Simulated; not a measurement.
**Li2 (triplet): correlated methods under varied settings**

Aim: run Li2 (triplet) at one geometry under a spread of methods and options, and see what each costs and gives.

The runs use an electronic-structure code, Gaussian basis; the settings change from run to run.

21 further runs of the same task are left out: 5 for a known fault of the program, 5 that didn't finish, 11 set aside as unsound or not needed.

**1. The geometry**

The geometry is a PBE0/def2-TZVPD stationary point (not a proven minimum) of the parent state, kept for this charge and spin.

2 atoms, charge 0, spin multiplicity 3.

Atoms are counted from 1 here; the program's logs count them from 0.

No contacts short enough for the rule that draws bonds.

**2. CCSDT(Q)/B on UHF/def2-SVP**

in.yaml reads:

```yaml
crystal:
  periodic: [false, false, false]
  atoms:
    - {symbol: Li, position_ang: [0.000000, 0.000000, 0.000000]}
    - {symbol: Li, position_ang: [0.000000, 0.000000, 3.117600]}
basis:
  gaussian: {orbitals: def2-SVP}
magnetization: {spin_polarized: true, initial_magnetization: 2}
hamiltonian: {pseudopotentials: {relativity: scalar}}
correlation: {method: ccsdt_q_b, electrons: outside_noble_gas}
```

On the command line:

```sh
> dft run in.yaml --threads 1 --pin off --events-out ev --progress --plain --max-ram 2393MiB
```

Log:

```text
Functional definition: HF
  name "HF"
  cite "Fock, Z. Phys. 61, 126 (1930) doi:10.1007/BF01340294"
  parent pbe
  exchange = exact_x
  correlation = 0
408 factors; integrals over basis functions are off by at most 1.1e-7 eV
mean field evaluation 1: about -403.8050 eV, gradient 1.4e0 eV
mean field evaluation 2: about -403.8056 eV, gradient 1.4e0 eV
mean field evaluation 4: about -403.9143 eV, gradient 1.5e-1 eV
mean field evaluation 8: about -403.9128 eV, gradient 1.5e-6 eV
mean field evaluation 16: about -402.8945 eV, gradient 1.5e0 eV
mean field evaluation 32: about -403.4171 eV, gradient 2.0e0 eV
mean field evaluation 64: about -402.9539 eV, gradient 9.9e-4 eV
mean field evaluation 96: about -400.8778 eV, gradient 6.1e-1 eV
mean field evaluation 128: about -400.6312 eV, gradient 8.3e-4 eV
mean field evaluation 160: about -401.3875 eV, gradient 1.9e0 eV
mean field evaluation 192: about -400.6017 eV, gradient 9.1e-3 eV
mean field evaluation 224: about -402.8755 eV, gradient 3.5e-4 eV
mean field evaluation 256: about -400.6312 eV, gradient 1.5e-4 eV
mean field evaluation 288: about -402.9539 eV, gradient 3.5e-6 eV
mean field -403.91275309 eV, -14.8435198941 hartree, gradient 2.0e-6 eV, S^2 2.000005; 15 other end points of the search recorded, 0 dependent functions left out
determinant -403.91275309 eV, -14.8435198941 hartree, with singles and doubles -404.01762122 eV, -14.8473737270 hartree
determinant -402.95391489 eV, -14.8082832404 hartree, with singles and doubles -403.08213728 eV, -14.8129953261 hartree
determinant -402.87552649 eV, -14.8054025198 hartree, with singles and doubles -402.98801472 eV, -14.8095363859 hartree
determinant -401.14279210 eV, -14.7417257054 hartree, with singles and doubles -401.25750242 eV, -14.7459412317 hartree
determinant -400.96097337 eV, -14.7350439902 hartree, with singles and doubles -401.08805407 eV, -14.7397141197 hartree
determinant -400.80173581 eV, -14.7291921177 hartree, with singles and doubles -400.91112215 eV, -14.7332119918 hartree
determinant -400.63124189 eV, -14.7229265817 hartree, with singles and doubles -400.91556700 eV, -14.7333753370 hartree
determinant -400.60164257 eV, -14.7218388270 hartree, with no singles and doubles
determinant -403.91275309 eV, -14.8435198941 hartree, with singles and doubles -404.01863725 eV, -14.8474110652 hartree
determinant -402.95391489 eV, -14.8082832404 hartree, with singles and doubles -403.08501333 eV, -14.8131010189 hartree
determinant -402.87552649 eV, -14.8054025198 hartree, with singles and doubles -402.98865701 eV, -14.8095599894 hartree
determinant -401.14279210 eV, -14.7417257054 hartree, with singles and doubles -401.25360249 eV, -14.7457979120 hartree
determinant -400.96097337 eV, -14.7350439902 hartree, with singles and doubles -401.18778630 eV, -14.7433792115 hartree
determinant -400.80173581 eV, -14.7291921177 hartree, with singles and doubles -400.91290105 eV, -14.7332773650 hartree
determinant -400.63124189 eV, -14.7229265817 hartree, with singles and doubles -400.93770527 eV, -14.7341889033 hartree
2 core orbitals not correlated: weight in the atoms' cores, before any rotation towards them, 1.000 or more for the frozen orbitals, at most 0.000 for the correlated occupied ones
reference -403.91275309 eV, -14.8435198941 hartree; 2, 0 occupied and 14, 16 virtual orbitals, 408 factors
second order -0.04565242 eV of doubles, -0.00000000 eV of singles
cycle   1  -0.07069331 eV  change   -2.5e-2 eV  update   3.0e-2
cycle   2  -0.10293466 eV  change   -3.2e-2 eV  update   1.8e-2
cycle   3  -0.10544346 eV  change   -2.5e-3 eV  update   4.6e-3
cycle   4  -0.10641049 eV  change   -9.7e-4 eV  update   1.0e-3
cycle   5  -0.10588412 eV  change    5.3e-4 eV  update   2.1e-4
cycle   6  -0.10622070 eV  change   -3.4e-4 eV  update   1.1e-4
cycle   7  -0.10609321 eV  change    1.3e-4 eV  update   6.9e-5
cycle   8  -0.10608637 eV  change    6.8e-6 eV  update   3.3e-6
cycle   9  -0.10609035 eV  change   -4.0e-6 eV  update   2.8e-6
cycle  10  -0.10609155 eV  change   -1.2e-6 eV  update   6.5e-7
cycle  11  -0.10609146 eV  change    9.0e-8 eV  update   6.0e-8
perturbative correction 0.00000000 eV, 0.0000000000 hartree
Total energy: -404.01884455 eV, -14.8474186833 hartree
Relativity: scalar
```

Wall time 0.69 s (1 thread of Arm Neoverse V2, shared host).

From the report: ⟨S²⟩ of the determinant 2.000 (pure triplet: 2.00); correlation -0.1061 eV; T1 0.012; largest double amplitude 0.07.

**3. NEVPT4(SD)(2,5)/def2-TZVP**

in.yaml reads:

```yaml
crystal:
  periodic: [false, false, false]
  atoms:
    - {symbol: Li, position_ang: [0.000000, 0.000000, 0.000000]}
    - {symbol: Li, position_ang: [0.000000, 0.000000, 3.117600]}
basis:
  gaussian: {orbitals: def2-TZVP, fitting: {mean_field: def2-universal-jkfit}}
magnetization: {spin_polarized: false, initial_magnetization: 2}
correlation: {method: fic_nevpt4_sd, electrons: outside_noble_gas, active_space: {window: {electrons: 2, orbitals: 5}, states: [{multiplicity: 3, weights: [1, 1]}]}}
```

The command is unchanged.

Log:

```text
Functional definition: HF
  name "HF"
  cite "Fock, Z. Phys. 61, 126 (1930) doi:10.1007/BF01340294"
  parent pbe
  exchange = exact_x
  correlation = 0
102 factors; integrals over basis functions are off by at most 2.9e0 eV
mean field evaluation 1: about -404.0674 eV, gradient 2.1e0 eV
mean field evaluation 2: about -404.2661 eV, gradient 5.0e-1 eV
mean field evaluation 4: about -404.2743 eV, gradient 3.0e-4 eV
mean field evaluation 8: about -403.5928 eV, gradient 3.2e-4 eV
mean field evaluation 16: about -404.2249 eV, gradient 7.9e-1 eV
mean field evaluation 32: about -403.5928 eV, gradient 1.8e-6 eV
mean field -404.27431741 eV, -14.8568071379 hartree, gradient 1.2e-6 eV, S^2 2.000000; 8 other end points of the search recorded, 0 dependent functions left out
reference -404.27431741 eV, -14.8568071379 hartree; 4, 2 occupied and 24, 26 virtual orbitals, 102 factors
state -404.29458575 eV, -14.8575519855 hartree
state -403.67300396 eV, -14.8347092762 hartree
state -404.29458575 eV, -14.8575519855 hartree; corrected -404.35678100 eV, -14.8598376190 hartree
state -403.67300396 eV, -14.8347092762 hartree; corrected -403.69431353 eV, -14.8354923885 hartree
Total energy: -404.02554727 eV, -14.8476650037 hartree
```

Run time: 0.54 s. Hardware: 1 thread of Arm Neoverse V2, shared host.

From the report: 13 determinants; active occupations (of the averaged states) 0.98, 0.51, 0.49, 0.01, 0.00.

**4. NEVPT4(SD)(4,4)/cc-pVDZ**

in.yaml reads:

```yaml
crystal:
  periodic: [false, false, false]
  atoms:
    - {symbol: Li, position_ang: [0.000000, 0.000000, 0.000000]}
    - {symbol: Li, position_ang: [0.000000, 0.000000, 3.117600]}
basis:
  gaussian: {orbitals: cc-pVDZ}
magnetization: {spin_polarized: false, initial_magnetization: 2}
correlation: {method: fic_nevpt4_sd, electrons: valence, active_space: {window: {electrons: 4, orbitals: 4}}}
accuracy: high
scf: {lower_state_search: off}
```

The command is unchanged.

Log:

```text
Functional definition: HF
  name "HF"
  cite "Fock, Z. Phys. 61, 126 (1930) doi:10.1007/BF01340294"
  parent pbe
  exchange = exact_x
  correlation = 0
these checks for a lower state are left out or cut short: stability, starts, cluster_reference, orbital_swaps, neighbouring_geometries, increment
542 factors; integrals over basis functions are off by at most 1.9e-9 eV
mean field evaluation 1: about -404.0529 eV, gradient 2.2e0 eV
mean field evaluation 2: about -404.0564 eV, gradient 2.2e0 eV
mean field evaluation 4: about -404.3034 eV, gradient 5.3e-2 eV
mean field evaluation 8: about -404.3029 eV, gradient 1.8e-8 eV
mean field -404.30293629 eV, -14.8578588622 hartree, gradient 3.0e-8 eV, S^2 2.000000; 0 other end points of the search recorded, 0 dependent functions left out
reference -404.30293629 eV, -14.8578588622 hartree; 4, 2 occupied and 24, 26 virtual orbitals, 542 factors
state -404.30594098 eV, -14.8579692828 hartree
state -404.30594098 eV, -14.8579692828 hartree; corrected -404.40606543 eV, -14.8616487883 hartree
WARN: 2 active orbitals are nearly empty or full. The corrections depend on them more than the energy does, and are more stable in an active space without them
Total energy: -404.40606543 eV, -14.8616487883 hartree
Checks for a lower state left out: stability, starts, cluster_reference, orbital_swaps, neighbouring_geometries, increment
```

Wall time 0.45 s (1 thread of Arm Neoverse V2, shared host).

From the report: 36 determinants; active occupations 2.00, 1.00, 1.00, 0.00. The report marks this result as in doubt.

**5. CISD/def2-mTZVP**

in.yaml reads:

```yaml
crystal:
  periodic: [false, false, false]
  atoms:
    - {symbol: Li, position_ang: [0.000000, 0.000000, 0.000000]}
    - {symbol: Li, position_ang: [0.000000, 0.000000, 3.117600]}
basis:
  gaussian: {orbitals: def2-mTZVP}
magnetization: {spin_polarized: false, initial_magnetization: 2}
correlation: {active_space: {ras: {orbitals: [0, 2, 12], electrons: 2, max_holes: 2, max_particles: 2}, fixed_orbitals: true}}
```

Launched as before.

Log:

```text
Functional definition: HF
  name "HF"
  cite "Fock, Z. Phys. 61, 126 (1930) doi:10.1007/BF01340294"
  parent pbe
  exchange = exact_x
  correlation = 0
203 factors; integrals over basis functions are off by at most 2.8e-4 eV
mean field evaluation 1: about -404.0724 eV, gradient 2.1e0 eV
mean field evaluation 2: about -404.0846 eV, gradient 2.1e0 eV
mean field evaluation 4: about -404.2951 eV, gradient 6.0e-2 eV
mean field evaluation 8: about -404.2951 eV, gradient 2.2e-6 eV
mean field evaluation 16: about -404.2951 eV, gradient 2.6e-6 eV
mean field -404.29511003 eV, -14.8575712527 hartree, gradient 2.6e-6 eV, S^2 2.000000; 2 other end points of the search recorded, 0 dependent functions left out
reference -404.29511003 eV, -14.8575712527 hartree; 4, 2 occupied and 12, 14 virtual orbitals, 203 factors
state -404.37090077 eV, -14.8603565109 hartree
Total energy: -404.37090077 eV, -14.8603565109 hartree
```

Wall time 0.06 s (1 thread of Arm Neoverse V2, shared host).

From the report: 54 determinants.

**6. CCSDT/cc-pVDZ**

in.yaml reads:

```yaml
crystal:
  periodic: [false, false, false]
  atoms:
    - {symbol: Li, position_ang: [0.000000, 0.000000, 0.000000]}
    - {symbol: Li, position_ang: [0.000000, 0.000000, 3.117600]}
basis:
  gaussian: {orbitals: cc-pVDZ, point_charges: [{charge: -0.50, position_ang: [4.674, 0.069, -0.254]}]}
magnetization: {spin_polarized: true, initial_magnetization: 2}
hamiltonian: {xc: {name: PBE}}
correlation: {method: ccsdt, electrons: outside_noble_gas}
output: {forces: true}
```

Same command.

Log:

```text
Functional definition: PBE
  name "PBE"
  cite "Perdew, Burke & Ernzerhof, Phys. Rev. Lett. 77, 3865 (1996) doi:10.1103/PhysRevLett.77.3865"
  parent pbe
  parameter kappa = 0.804
  parameter beta = 0.06672455060314922
  exchange = pbe_x(kappa = kappa, mu = beta*pi^2/3)
  correlation = pbe_c(beta = beta)
475 factors; integrals over basis functions are off by at most 1.6e-7 eV
mean field evaluation 1: about -406.1524 eV, gradient 8.8e-1 eV
mean field evaluation 2: about -406.1503 eV, gradient 8.8e-1 eV
mean field evaluation 4: about -406.1885 eV, gradient 2.8e-1 eV
mean field evaluation 8: about -406.1934 eV, gradient 3.6e-3 eV
mean field evaluation 16: about -405.5143 eV, gradient 8.7e-1 eV
mean field evaluation 32: about -406.1932 eV, gradient 7.0e-2 eV
mean field -406.19336877 eV, -14.9273309744 hartree, gradient 3.7e-6 eV, S^2 2.000001; 7 other end points of the search recorded, 0 dependent functions left out
2 core orbitals not correlated: weight in the atoms' cores, before any rotation towards them, 1.000 or more for the frozen orbitals, at most 0.000 for the correlated occupied ones
reference -404.33801941 eV, -14.8591481430 hartree; 2, 0 occupied and 24, 26 virtual orbitals, 475 factors
second order -0.06303802 eV of doubles, -0.03133188 eV of singles
cycle   1  -0.13499948 eV  change   -4.1e-2 eV  update   3.9e-2
cycle   2  -0.17183495 eV  change   -3.7e-2 eV  update   2.1e-2
cycle   3  -0.17687242 eV  change   -5.0e-3 eV  update   6.9e-3
cycle   4  -0.17843542 eV  change   -1.6e-3 eV  update   2.3e-3
cycle   5  -0.17732975 eV  change    1.1e-3 eV  update   8.5e-4
cycle   6  -0.17788502 eV  change   -5.6e-4 eV  update   4.7e-4
cycle   7  -0.17771120 eV  change    1.7e-4 eV  update   2.1e-4
cycle   8  -0.17778009 eV  change   -6.9e-5 eV  update   1.1e-4
cycle   9  -0.17780286 eV  change   -2.3e-5 eV  update   4.9e-5
cycle  10  -0.17779276 eV  change    1.0e-5 eV  update   3.0e-5
cycle  11  -0.17777859 eV  change    1.4e-5 eV  update   1.6e-5
cycle  12  -0.17777887 eV  change   -2.9e-7 eV  update   2.7e-6
cycle  13  -0.17777931 eV  change   -4.4e-7 eV  update   1.2e-6
cycle  14  -0.17777943 eV  change   -1.2e-7 eV  update   3.8e-7
cycle  15  -0.17777942 eV  change    7.1e-9 eV  update   1.5e-7
WARN: these amplitudes may be one of several solutions (largest doubles amplitude 0.06, level shift 0.04 eV)
the calculation of the forces begins
Total energy: -404.51579882 eV, -14.8656814161 hartree
Atom 0 at     0.000000     0.000000     0.000000 Å, force     0.089493     0.001321    -0.277627 eV/Å
Atom 1 at     0.000000     0.000000     3.117600 Å, force    -0.004874    -0.000072     0.276280 eV/Å
Dipole moment:     0.427974     0.006318    -0.618684 e Å
```

Run time: 3.3 s. Hardware: 1 thread of Arm Neoverse V2, shared host.

From the report: ⟨S²⟩ of the determinant 2.000 (pure triplet: 2.00); correlation -0.1778 eV; T1 0.058; largest double amplitude 0.06. The orbitals are Kohn-Sham ones, so correlation energy and T1 don't compare with those on Hartree-Fock orbitals. The report flags that the cluster equations may have other roots.

(Part 1 of 2 ends here.)
